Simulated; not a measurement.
### Question
YN (rock salt, Fm-3m) is relaxed with r²SCAN (plane waves, PAW). What lattice parameters of the conventional cell result?

### Answer
a = 4.896 Å.

### Question
Is it a metal or does it have a gap at this level?

### Answer
A gap of 0.58 eV, indirect.

Measured, for comparison: a (Å) 4.877 [temperature not stated; as given in G. Soto, M.G. Moreno-Armenta, A. Reyes-Serrato, Computational Materials Science (2007), arXiv:cond-mat/0703568] against 4.896. The calculation is for a static lattice.

The cell was relaxed with r²SCAN under the symmetry of its start. No spin polarisation was allowed. Scalar-relativistic: spin–orbit coupling is off unless named, which matters more the heavier the elements.

Potentials: the later of the program's two PAW sets.
